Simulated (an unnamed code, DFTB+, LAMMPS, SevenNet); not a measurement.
Lattice constant a of fcc Ca: levels of theory against measurement

Reference value: 5.553 Å (measured, low-temperature or extrapolated to 0 K; zero-point anharmonic expansion removed; as tabulated in Csonka et al. (2009), arXiv:0903.4037).

```
level (code)                    value (Å)
------------------------------  ---------
Lennard-Jones uff-vdw (LAMMPS)      4.672
GFN1-xTB (DFTB+)                        …
SevenNet-l3i5 (SevenNet)            5.529
LDA (unnamed code)                            …
PBE (unnamed code)                        5.526
PBEsol (unnamed code)                     5.455
PBE-D3(BJ) (unnamed code)                 5.435
PBE-D4 (unnamed code)                         …
rVV10 (unnamed code)                      5.458
r²SCAN (unnamed code)                     5.568
r²SCAN+rVV10 (unnamed code)               5.547
HSE06 (unnamed code)                          …
```

Problem. Complete the blanks.

Solution. 
- GFN1-xTB (DFTB+), value (Å): 6.860
- LDA (unnamed code), value (Å): 5.337
- PBE-D4 (unnamed code), value (Å): 5.496
- HSE06 (unnamed code), value (Å): 5.591

Errors against the reference: Lennard-Jones uff-vdw -15.9 %, GFN1-xTB +24 %, SevenNet-l3i5 -0.43 %, LDA -3.89 %, PBE -0.49 %, PBEsol -1.76 %, PBE-D3(BJ) -2.12 %, PBE-D4 -1.03 %, rVV10 -1.71 %, r²SCAN +0.27 %, r²SCAN+rVV10 -0.11 %, HSE06 +0.68 %.

Leaving aside Lennard-Jones uff-vdw, which can be fitted to such values or carry a doubt: Nearest, and too close to rank with a margin of 0.10 % (twice that across the reference) picked here for doubts on the reference and the settings: r²SCAN+rVV10 (-0.11 %), r²SCAN (+0.27 %). Farthest off: GFN1-xTB (+24 %). Within 0.3 %: r²SCAN, r²SCAN+rVV10.

Lennard-Jones uff-vdw, GFN1-xTB: the cell moved over 20 % in volume from its start. Lennard-Jones uff-vdw: this is a force field's van der Waals term alone, without bonds or charges. GFN1-xTB: the method was fitted mainly to molecules. PBE-D4: an interatomic distance lies near a switch of the dispersion term, which can move the relaxed cell. Cutoffs and k meshes differ between the levels. The unnamed code's density-functional and Hartree–Fock values are scalar-relativistic unless marked +SOC, with PAW data made under PBE.

Machine-learned potentials (SevenNet-l3i5) are trained on DFT data, which may include these solids.

Differences are worked out from the printed values.
